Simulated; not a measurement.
**How well does each level of theory give the band gap of rutile GeO2?**

Reference value: 4.68 eV (measured, temperature not stated, no zero-point or thermal correction, direct (forbidden), UV absorption; as tabulated in Mengle et al. (2019), arXiv:1905.10301).

| level (code) | value (eV) | difference (eV) |
|---|---|---|
| LDA+SOC | 1.81 (direct) | -2.87 |
| r²SCAN+SOC | 2.63 (direct) | -2.05 |
| r²SCAN0 | 5.11 (direct) | +0.43 |
| G0W0@PBE+SOC | 4.07 | -0.61 |

Once the reference is moved by up to 0.33 eV (a margin picked here for doubts on the reference and the settings, and for temperature and zero-point motion) and values within 0.03 eV count as equal, the nearest can be r²SCAN0 (+0.43 eV) or G0W0@PBE+SOC (-0.61 eV). Among them LDA+SOC (-2.87 eV) misses by most. Within 1 eV: r²SCAN0, G0W0@PBE+SOC.

Density-functional gaps are differences of (generalised) Kohn–Sham levels of a static lattice; semilocal ones lie below quasiparticle gaps as a rule. Measured gaps hold zero-point and thermal shifts unless a correction is named. Levels without +SOC have no spin–orbit coupling; where heavier elements are present it shifts gaps, mostly down, and can invert bands.  G0W0@PBE+SOC: filled d or f shells below the valence bands can shift G0W0 gaps through exchange with them, which wasn't tested here. G0W0@PBE+SOC: spin–orbit coupling enters as the shift of the gap found with a semilocal functional. Values are at measured cells: the density-functional ones with atoms relaxed with PBEsol, G0W0@PBE+SOC at a slightly different measured cell with published atomic positions. Cutoffs and k meshes differ between the levels. The program's density-functional and Hartree–Fock values are scalar-relativistic unless marked +SOC, with PAW data made under PBE.

Differences are worked out from the printed values.

The program is an electronic-structure code.
